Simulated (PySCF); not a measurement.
# C4H8: core binding energies at several levels of theory

How much do the core binding energies of C4H8 (`C=C(C)C`) depend on the level of theory, and what does each level cost?

Programs: PySCF 2.14.0, with density-fitted response routines of our own. Each step states its level of theory. These are calculated values for one molecule in the gas phase, unless marked as measured. Atoms are numbered from 0 throughout.

**The experiment to reproduce.**

From Chong, Molecules 2021, 26, 1947 (electron spectra of vapor-phase indole and four azaindoles), for the gas: C1s binding energy of C0 289.83 eV; C1s binding energy of C1 290.65 eV; C1s binding energy of C2 290.69 eV.

The runs below are set against these values where they give the same quantity.

**1. The starting structure**

12 atoms, charge 0, multiplicity 1; geometry from: GFN2-xTB. The atoms were then displaced at random by about 0.01 Å, so the start is not that level's minimum.

Bonds of the start (Å): C0–C1 1.36, C1–C2 1.51, C1–C3 1.50, C0–H4 1.07, C0–H5 1.05, C2–H6 1.08, C2–H7 1.09, C2–H8 1.06, C3–H9 1.05, C3–H10 1.10, C3–H11 1.11.

**2. Optimising the geometry at PBE0-D3(BJ)/def2-SVP**

Job settings and geometry (Å):

```
{"job": {"xc": "PBE0", "basis": "def2-SVP", "d3": "d3bj", "grid": 1, "shake": 0.01, "kind": "geom"}, "charge": 0, "multiplicity": 1}
C      1.377110    -0.619530     0.425400
C      0.186190    -0.088390     0.056080
C     -1.135750    -0.709200     0.435640
C      0.114670     1.161670    -0.774820
H      2.288190    -0.145840     0.127630
H      1.421620    -1.483010     1.015440
H     -1.706860    -0.000500     1.014550
H     -0.947310    -1.593660     1.040630
H     -1.682410    -0.972170    -0.428180
H      1.059830     1.556280    -1.003850
H     -0.458460     0.943900    -1.690000
H     -0.477140     1.922180    -0.227550
```

Command:

```bash
$ OMP_NUM_THREADS=1 python probes_run.py task.json out
```

This one command runs all jobs of the session in turn.

The log of the run:

```text
step   0  E = -156.91225112  max force = 0.041134
step   1  E = -156.91779819  max force = 0.011116
step   2  E = -156.91854748  max force = 0.002988
step   3  E = -156.91866715  max force = 0.002450
step   4  E = -156.91878119  max force = 0.002412
step   5  E = -156.91887423  max force = 0.001191
step   6  E = -156.91895508  max force = 0.000717
step   7  E = -156.91896436  max force = 0.000250
optimisation converged
```

Run time: 32 s. Hardware: 1 thread of Arm Neoverse N1, shared host; peak memory 0.4 GiB.

Along the way:

| step | energy from step 0 (eV) | largest force component (eV/Å) |
| --- | --- | --- |
| 0 | 0.0000 | 2.1152 |
| 1 | -0.1509 | 0.5716 |
| 2 | -0.1713 | 0.1536 |
| 3 | -0.1746 | 0.1260 |
| 4 | -0.1777 | 0.1240 |
| 5 | -0.1802 | 0.0612 |
| 6 | -0.1824 | 0.0369 |
| 7 | -0.1827 | 0.0129 |

Distances of close pairs at the start and the end, largest changes first:

| bond | before (Å) | after (Å) | change (Å) |
| --- | --- | --- | --- |
| C3–H9 | 1.050 | 1.099 | +0.050 |
| C2–H8 | 1.056 | 1.104 | +0.048 |
| C0–H5 | 1.047 | 1.094 | +0.047 |
| C2–H6 | 1.079 | 1.104 | +0.025 |
| C0–H4 | 1.069 | 1.094 | +0.025 |
| C0–C1 | 1.355 | 1.338 | -0.017 |
| C2–H7 | 1.088 | 1.099 | +0.011 |
| C1–C2 | 1.509 | 1.500 | -0.009 |

The next job starts from the end point, and lists it.

| at the end point | value |
| --- | --- |
| point group (found at 0.08 Å tolerance) | C2v |
| rotational constants (GHz, main isotopes) | 9.132, 8.420, 4.633 |
| dipole moment (D) | 0.59 |

**3. Core-electron binding energies: SCAN, X2C**

Job settings and geometry (Å):

```
{"job": {"kind": "xps"}, "charge": 0, "multiplicity": 1}
C      1.356343    -0.414786     0.640039
C      0.190977    -0.058848     0.087467
C     -1.091096    -0.772671     0.397398
C      0.083766     1.076834    -0.886207
H      2.284451     0.113403     0.403509
H      1.421324    -1.247120     1.347178
H     -1.832691    -0.078405     0.828397
H     -0.941861    -1.599708     1.105335
H     -1.545166    -1.181749    -0.521754
H      1.054773     1.560463    -1.064136
H     -0.310455     0.725463    -1.855027
H     -0.622649     1.842631    -0.522755
```

Method: delta-SCF UKS SCAN, pcX-2 on the ionised atom, pcseg-1 elsewhere, spin-free X2C.

The log of the run:

```text
ground state, core basis on atom 0 (C), 127 functions
  cycle   1  E = -157.11474266  |g| = 4.86e-01
  cycle   2  E = -157.07767271  |g| = 6.01e-01
  cycle   3  E = -157.18105988  |g| = 3.51e-02
  cycle   4  E = -157.18124807  |g| = 2.30e-02
  cycle   5  E = -157.18137545  |g| = 5.17e-03
  cycle   6  E = -157.18137842  |g| = 4.32e-03
  cycle   7  E = -157.18138320  |g| = 4.25e-04
  E(ground) = -157.18893240 Eh
hole in C 1s of atom 0
  cycle   1  E = -145.95561365  |g| = 1.51e+00
  cycle   2  E = -145.27479292  |g| = 1.81e+00
  cycle   3  E = -146.47028689  |g| = 3.73e-01
  cycle   4  E = -146.51828409  |g| = 1.76e-01
  cycle   5  E = -146.53336962  |g| = 4.91e-02
  cycle   6  E = -146.53452108  |g| = 1.73e-02
  cycle   7  E = -146.53466804  |g| = 7.42e-03
  cycle   8  E = -146.53470504  |g| = 1.97e-03
  cycle   9  E = -146.53471184  |g| = 1.01e-03
  cycle  10  E = -146.53471344  |g| = 2.25e-04
  E(ion) = -146.54144162 Eh   <S^2> = 0.7804   hole on atom = 1.000   binding energy = 289.733 eV
ground state, core basis on atom 1 (C), 127 functions
  cycle   1  E = -157.18255012  |g| = 6.26e-02
  cycle   2  E = -157.18181472  |g| = 6.00e-02
  cycle   3  E = -157.18236115  |g| = 3.97e-02
  cycle   4  E = -157.18277703  |g| = 6.57e-03
  cycle   5  E = -157.18278852  |g| = 4.83e-04
  E(ground) = -157.19033092 Eh
hole in C 1s of atom 1
  cycle   1  E = -145.92751387  |g| = 1.52e+00
  cycle   2  E = -144.99566643  |g| = 2.00e+00
  cycle   3  E = -146.37442362  |g| = 5.27e-01
  cycle   4  E = -146.44757443  |g| = 3.15e-01
  cycle   5  E = -146.50238202  |g| = 6.76e-02
  cycle   6  E = -146.50483289  |g| = 1.66e-02
  cycle   7  E = -146.50513101  |g| = 1.05e-02
  cycle   8  E = -146.50533736  |g| = 7.11e-03
  cycle   9  E = -146.50552461  |g| = 5.95e-03
  cycle  10  E = -146.50567115  |g| = 2.32e-03
  cycle  11  E = -146.50568140  |g| = 7.76e-04
  cycle  12  E = -146.50568245  |g| = 5.28e-04
  cycle  13  E = -146.50568310  |g| = 1.46e-04
  E(ion) = -146.51212342 Eh   <S^2> = 0.8626   hole on atom = 1.000   binding energy = 290.569 eV
ground state, core basis on atom 2 (C), 127 functions
  cycle   1  E = -157.17962827  |g| = 5.83e-02
  cycle   2  E = -157.17948040  |g| = 3.06e-02
  cycle   3  E = -157.17940537  |g| = 3.42e-02
  cycle   4  E = -157.17970285  |g| = 8.18e-03
  cycle   5  E = -157.17972115  |g| = 2.25e-04
  E(ground) = -157.18691212 Eh
hole in C 1s of atom 2
  cycle   1  E = -145.94029605  |g| = 1.50e+00
  cycle   2  E = -145.33318213  |g| = 1.76e+00
  cycle   3  E = -146.41479243  |g| = 4.12e-01
  cycle   4  E = -146.43016886  |g| = 3.41e-01
  cycle   5  E = -146.49539255  |g| = 5.26e-02
  cycle   6  E = -146.49646189  |g| = 1.98e-02
  cycle   7  E = -146.49667750  |g| = 5.43e-03
  cycle   8  E = -146.49670536  |g| = 2.02e-03
  cycle   9  E = -146.49671828  |g| = 1.70e-03
  cycle  10  E = -146.49673192  |g| = 1.54e-03
  cycle  11  E = -146.49674825  |g| = 1.41e-03
  cycle  12  E = -146.49678090  |g| = 1.06e-03
  cycle  13  E = -146.49678749  |g| = 9.17e-04
  cycle  14  E = -146.49678519  |g| = 5.88e-04
  cycle  15  E = -146.49678957  |g| = 3.30e-04
  E(ion) = -146.50300454 Eh   <S^2> = 0.7765   hole on atom = 1.000   binding energy = 290.724 eV
```

Run time: 26 s. Hardware: 1 thread of Arm Neoverse N1, shared host; peak memory 0.42 GiB.

The holes in one table. −ε is the ground-state orbital energy:

| hole | stands for | environment | ΔSCF (eV) | −ε (eV) | ⟨S²⟩ | measured (eV) |
| --- | --- | --- | --- | --- | --- | --- |
| C1s on C0 | C0 | terminal =CH2 carbon | 289.73 | 273.1 | 0.780 | 289.83 |
| C1s on C1 | C1 | fully substituted alkene carbon | 290.57 (doubtful) | 273.9 | 0.863 | 290.65 |
| C1s on C2 | C2, C3 | allylic methyl carbon | 290.72 | 273.5 | 0.776 | 290.69 |

Measured: gas; Chong, Molecules 2021, 26, 1947 (electron spectra of vapor-phase indole and four azaindoles).

Each hole run stands for the others of its class of like atoms.

Doubtful: the ion did not converge, its hole moved, or its ⟨S²⟩ is well above 0.75.

**4. X-ray photoelectron lines: r2SCAN, X2C**

The job, as its differences from that of step 3:

```diff
@@ -1,2 +1,2 @@
-{"job": {"kind": "xps"}, "charge": 0, "multiplicity": 1}
+{"job": {"kind": "xps", "xc": "r2SCAN"}, "charge": 0, "multiplicity": 1}
 C      1.356343    -0.414786     0.640039
```

With the program's defaults for keys left out, this is: delta-SCF UKS r2SCAN, pcX-2 on the ionised atom, pcseg-1 elsewhere, spin-free X2C.

The log of the run:

```text
ground state, core basis on atom 0 (C), 127 functions
  cycle   1  E = -157.10722137  |g| = 4.47e-01
  cycle   2  E = -157.07243125  |g| = 5.69e-01
  cycle   3  E = -157.16331574  |g| = 4.20e-02
  cycle   4  E = -157.16338947  |g| = 4.02e-02
  cycle   5  E = -157.16382746  |g| = 7.02e-03
  cycle   6  E = -157.16383813  |g| = 1.99e-03
  cycle   7  E = -157.16383984  |g| = 2.47e-04
  E(ground) = -157.16454829 Eh
hole in C 1s of atom 0
  cycle   1  E = -145.94623524  |g| = 1.51e+00
  cycle   2  E = -145.23937968  |g| = 1.82e+00
  cycle   3  E = -146.45406551  |g| = 3.60e-01
  cycle   4  E = -146.50046253  |g| = 1.73e-01
  cycle   5  E = -146.51563810  |g| = 4.40e-02
  cycle   6  E = -146.51662360  |g| = 1.43e-02
  cycle   7  E = -146.51673393  |g| = 5.38e-03
  cycle   8  E = -146.51675981  |g| = 1.73e-03
  cycle   9  E = -146.51676749  |g| = 8.11e-04
  cycle  10  E = -146.51676852  |g| = 1.56e-04
  E(ion) = -146.51737040 Eh   <S^2> = 0.7784   hole on atom = 1.000   binding energy = 289.724 eV
ground state, core basis on atom 1 (C), 127 functions
  cycle   1  E = -157.16523734  |g| = 6.58e-02
  cycle   2  E = -157.16443386  |g| = 6.14e-02
  cycle   3  E = -157.16486720  |g| = 4.57e-02
  cycle   4  E = -157.16543240  |g| = 4.17e-03
  cycle   5  E = -157.16543867  |g| = 2.65e-04
  E(ground) = -157.16610672 Eh
hole in C 1s of atom 1
  cycle   1  E = -145.91922376  |g| = 1.52e+00
  cycle   2  E = -144.96944083  |g| = 2.01e+00
  cycle   3  E = -146.35723239  |g| = 5.20e-01
  cycle   4  E = -146.42754437  |g| = 3.17e-01
  cycle   5  E = -146.48373177  |g| = 6.29e-02
  cycle   6  E = -146.48591813  |g| = 1.35e-02
  cycle   7  E = -146.48611819  |g| = 8.24e-03
  cycle   8  E = -146.48625247  |g| = 4.61e-03
  cycle   9  E = -146.48636515  |g| = 1.72e-03
  cycle  10  E = -146.48637605  |g| = 3.29e-04
  E(ion) = -146.48679992 Eh   <S^2> = 0.8256   hole on atom = 1.000   binding energy = 290.599 eV
ground state, core basis on atom 2 (C), 127 functions
  cycle   1  E = -157.16188886  |g| = 6.32e-02
  cycle   2  E = -157.16172359  |g| = 3.26e-02
  cycle   3  E = -157.16162377  |g| = 3.70e-02
  cycle   4  E = -157.16196413  |g| = 9.34e-03
  cycle   5  E = -157.16198849  |g| = 2.47e-04
  cycle   6  E = -157.16198868  |g| = 7.91e-05
  E(ground) = -157.16258580 Eh
hole in C 1s of atom 2
  cycle   1  E = -145.93064603  |g| = 1.50e+00
  cycle   2  E = -145.30324274  |g| = 1.77e+00
  cycle   3  E = -146.39313676  |g| = 4.15e-01
  cycle   4  E = -146.40769166  |g| = 3.57e-01
  cycle   5  E = -146.47819235  |g| = 4.38e-02
  cycle   6  E = -146.47899677  |g| = 1.80e-02
  cycle   7  E = -146.47917422  |g| = 2.84e-03
  cycle   8  E = -146.47918130  |g| = 9.57e-04
  cycle   9  E = -146.47918224  |g| = 4.69e-04
  E(ion) = -146.47978464 Eh   <S^2> = 0.7650   hole on atom = 1.000   binding energy = 290.694 eV
```

It took 24 s on 1 thread of Arm Neoverse N1, shared host; peak memory 0.42 GiB.

The holes in one table. −ε is the ground-state orbital energy:

| hole | stands for | environment | ΔSCF (eV) | −ε (eV) | ⟨S²⟩ | measured (eV) |
| --- | --- | --- | --- | --- | --- | --- |
| C1s on C0 | C0 | terminal =CH2 carbon | 289.72 | 272.7 | 0.778 | 289.83 |
| C1s on C1 | C1 | fully substituted alkene carbon | 290.60 | 273.5 | 0.826 | 290.65 |
| C1s on C2 | C2, C3 | allylic methyl carbon | 290.69 | 273.1 | 0.765 | 290.69 |

Measured: gas; Chong, Molecules 2021, 26, 1947 (electron spectra of vapor-phase indole and four azaindoles).

Each hole run stands for the others of its class of like atoms.

**5. Core-electron binding energies: B3LYP, X2C**

The job, as its differences from that of step 4:

```diff
@@ -1,2 +1,2 @@
-{"job": {"kind": "xps", "xc": "r2SCAN"}, "charge": 0, "multiplicity": 1}
+{"job": {"kind": "xps", "xc": "B3LYP"}, "charge": 0, "multiplicity": 1}
 C      1.356343    -0.414786     0.640039
```

With the program's defaults for keys left out, this is: delta-SCF UKS B3LYP, pcX-2 on the ionised atom, pcseg-1 elsewhere, spin-free X2C.

The log of the run:

```text
ground state, core basis on atom 0 (C), 127 functions
  cycle   1  E = -157.23686006  |g| = 4.00e-01
  cycle   2  E = -157.22233937  |g| = 4.64e-01
  cycle   3  E = -157.28137871  |g| = 2.86e-02
  cycle   4  E = -157.28134176  |g| = 3.14e-02
  cycle   5  E = -157.28159583  |g| = 4.16e-03
  cycle   6  E = -157.28159964  |g| = 1.38e-03
  cycle   7  E = -157.28159977  |g| = 8.78e-05
  E(ground) = -157.28162719 Eh
hole in C 1s of atom 0
  cycle   1  E = -146.05744413  |g| = 1.51e+00
  cycle   2  E = -145.49572760  |g| = 1.76e+00
  cycle   3  E = -146.58824320  |g| = 2.98e-01
  cycle   4  E = -146.61895202  |g| = 1.32e-01
  cycle   5  E = -146.62741949  |g| = 2.72e-02
  cycle   6  E = -146.62781679  |g| = 7.81e-03
  cycle   7  E = -146.62785296  |g| = 2.80e-03
  cycle   8  E = -146.62786408  |g| = 9.93e-04
  cycle   9  E = -146.62786749  |g| = 4.30e-04
  E(ion) = -146.62784833 Eh   <S^2> = 0.7666   hole on atom = 1.000   binding energy = 289.904 eV
ground state, core basis on atom 1 (C), 127 functions
  cycle   1  E = -157.28235157  |g| = 4.39e-02
  cycle   2  E = -157.28219223  |g| = 3.13e-02
  cycle   3  E = -157.28229470  |g| = 2.38e-02
  cycle   4  E = -157.28243405  |g| = 3.64e-03
  cycle   5  E = -157.28243811  |g| = 1.23e-04
  E(ground) = -157.28244255 Eh
hole in C 1s of atom 1
  cycle   1  E = -146.03275179  |g| = 1.52e+00
  cycle   2  E = -145.25226292  |g| = 1.93e+00
  cycle   3  E = -146.51770820  |g| = 4.25e-01
  cycle   4  E = -146.57066966  |g| = 2.33e-01
  cycle   5  E = -146.59861756  |g| = 3.90e-02
  cycle   6  E = -146.59939820  |g| = 8.95e-03
  cycle   7  E = -146.59947791  |g| = 4.27e-03
  cycle   8  E = -146.59952951  |g| = 2.25e-03
  cycle   9  E = -146.59955909  |g| = 8.73e-04
  cycle  10  E = -146.59956048  |g| = 1.56e-04
  E(ion) = -146.59955417 Eh   <S^2> = 0.7825   hole on atom = 1.000   binding energy = 290.696 eV
ground state, core basis on atom 2 (C), 127 functions
  cycle   1  E = -157.27968130  |g| = 4.27e-02
  cycle   2  E = -157.27965079  |g| = 1.84e-02
  cycle   3  E = -157.27966347  |g| = 1.66e-02
  cycle   4  E = -157.27972556  |g| = 3.91e-03
  cycle   5  E = -157.27972995  |g| = 1.64e-04
  E(ground) = -157.27974377 Eh
hole in C 1s of atom 2
  cycle   1  E = -146.04287736  |g| = 1.51e+00
  cycle   2  E = -145.57768510  |g| = 1.69e+00
  cycle   3  E = -146.54596793  |g| = 3.16e-01
  cycle   4  E = -146.56424099  |g| = 2.28e-01
  cycle   5  E = -146.59111763  |g| = 2.96e-02
  cycle   6  E = -146.59149337  |g| = 1.03e-02
  cycle   7  E = -146.59155318  |g| = 1.73e-03
  cycle   8  E = -146.59155674  |g| = 6.24e-04
  cycle   9  E = -146.59155729  |g| = 2.96e-04
  E(ion) = -146.59161028 Eh   <S^2> = 0.7597   hole on atom = 1.000   binding energy = 290.839 eV
```

Wall time 22 s (1 thread of Arm Neoverse N1, shared host); peak memory 0.48 GiB.

Binding energies by hole, beside the orbital energy of the ground state; the difference holds orbital relaxation and, for a density functional, its self-interaction error:

| hole | stands for | environment | ΔSCF (eV) | −ε (eV) | ⟨S²⟩ | measured (eV) |
| --- | --- | --- | --- | --- | --- | --- |
| C1s on C0 | C0 | terminal =CH2 carbon | 289.90 | 276.5 | 0.767 | 289.83 |
| C1s on C1 | C1 | fully substituted alkene carbon | 290.70 | 277.2 | 0.783 | 290.65 |
| C1s on C2 | C2, C3 | allylic methyl carbon | 290.84 | 276.9 | 0.760 | 290.69 |

Measured: gas; Chong, Molecules 2021, 26, 1947 (electron spectra of vapor-phase indole and four azaindoles).

Each hole run stands for the others of its class of like atoms.

**6. Core holes by ΔSCF: PBE0, X2C**

The job, as its differences from that of step 5:

```diff
@@ -1,2 +1,2 @@
-{"job": {"kind": "xps", "xc": "B3LYP"}, "charge": 0, "multiplicity": 1}
+{"job": {"kind": "xps", "xc": "PBE0"}, "charge": 0, "multiplicity": 1}
 C      1.356343    -0.414786     0.640039
```

Level: delta-SCF UKS PBE0, pcX-2 on the ionised atom, pcseg-1 elsewhere, spin-free X2C.

The log of the run:

```text
ground state, core basis on atom 0 (C), 127 functions
  cycle   1  E = -157.03764089  |g| = 3.50e-01
  cycle   2  E = -157.03462503  |g| = 3.71e-01
  cycle   3  E = -157.07188209  |g| = 2.76e-02
  cycle   4  E = -157.07188110  |g| = 2.80e-02
  cycle   5  E = -157.07208489  |g| = 3.10e-03
  cycle   6  E = -157.07208735  |g| = 1.08e-03
  cycle   7  E = -157.07208641  |g| = 8.96e-05
  E(ground) = -157.07215409 Eh
hole in C 1s of atom 0
  cycle   1  E = -145.86905710  |g| = 1.51e+00
  cycle   2  E = -145.43939775  |g| = 1.65e+00
  cycle   3  E = -146.40176138  |g| = 2.88e-01
  cycle   4  E = -146.43198749  |g| = 1.20e-01
  cycle   5  E = -146.43899046  |g| = 2.41e-02
  cycle   6  E = -146.43932128  |g| = 7.37e-03
  cycle   7  E = -146.43936334  |g| = 3.19e-03
  cycle   8  E = -146.43938402  |g| = 1.29e-03
  cycle   9  E = -146.43938997  |g| = 5.17e-04
  cycle  10  E = -146.43939044  |g| = 1.33e-04
  E(ion) = -146.43941026 Eh   <S^2> = 0.7737   hole on atom = 1.000   binding energy = 289.332 eV
ground state, core basis on atom 1 (C), 127 functions
  cycle   1  E = -157.07384237  |g| = 6.00e-02
  cycle   2  E = -157.07367191  |g| = 3.28e-02
  cycle   3  E = -157.07367780  |g| = 3.22e-02
  cycle   4  E = -157.07393974  |g| = 1.71e-03
  cycle   5  E = -157.07394064  |g| = 1.22e-04
  E(ground) = -157.07397375 Eh
hole in C 1s of atom 1
  cycle   1  E = -145.84333283  |g| = 1.52e+00
  cycle   2  E = -145.20722298  |g| = 1.82e+00
  cycle   3  E = -146.33523010  |g| = 4.04e-01
  cycle   4  E = -146.38805874  |g| = 2.01e-01
  cycle   5  E = -146.40869049  |g| = 3.41e-02
  cycle   6  E = -146.40935534  |g| = 8.70e-03
  cycle   7  E = -146.40947236  |g| = 5.26e-03
  cycle   8  E = -146.40957964  |g| = 3.07e-03
  cycle   9  E = -146.40964215  |g| = 1.15e-03
  cycle  10  E = -146.40964440  |g| = 1.82e-04
  E(ion) = -146.40966034 Eh   <S^2> = 0.8016   hole on atom = 1.000   binding energy = 290.191 eV
ground state, core basis on atom 2 (C), 127 functions
  cycle   1  E = -157.07032440  |g| = 5.89e-02
  cycle   2  E = -157.07028187  |g| = 2.08e-02
  cycle   3  E = -157.07026032  |g| = 2.25e-02
  cycle   4  E = -157.07038246  |g| = 3.85e-03
  cycle   5  E = -157.07038637  |g| = 9.46e-05
  E(ground) = -157.07043995 Eh
hole in C 1s of atom 2
  cycle   1  E = -145.85562715  |g| = 1.51e+00
  cycle   2  E = -145.52317648  |g| = 1.57e+00
  cycle   3  E = -146.36323016  |g| = 2.97e-01
  cycle   4  E = -146.38379797  |g| = 1.94e-01
  cycle   5  E = -146.40304212  |g| = 2.53e-02
  cycle   6  E = -146.40332550  |g| = 8.48e-03
  cycle   7  E = -146.40336813  |g| = 1.85e-03
  cycle   8  E = -146.40337301  |g| = 6.83e-04
  cycle   9  E = -146.40337394  |g| = 2.56e-04
  E(ion) = -146.40345163 Eh   <S^2> = 0.7627   hole on atom = 1.000   binding energy = 290.264 eV
```

Run time: 21 s. Hardware: 1 thread of Arm Neoverse N1, shared host; peak memory 0.49 GiB.

Binding energies by hole, beside the orbital energy of the ground state; the difference holds orbital relaxation and, for a density functional, its self-interaction error:

| hole | stands for | environment | ΔSCF (eV) | −ε (eV) | ⟨S²⟩ | measured (eV) |
| --- | --- | --- | --- | --- | --- | --- |
| C1s on C0 | C0 | terminal =CH2 carbon | 289.33 | 277.9 | 0.774 | 289.83 |
| C1s on C1 | C1 | fully substituted alkene carbon | 290.19 | 278.6 | 0.802 | 290.65 |
| C1s on C2 | C2, C3 | allylic methyl carbon | 290.26 | 278.2 | 0.763 | 290.69 |

Measured: gas; Chong, Molecules 2021, 26, 1947 (electron spectra of vapor-phase indole and four azaindoles).

Each hole run stands for the others of its class of like atoms.

(Continued in part 2 of 3.)
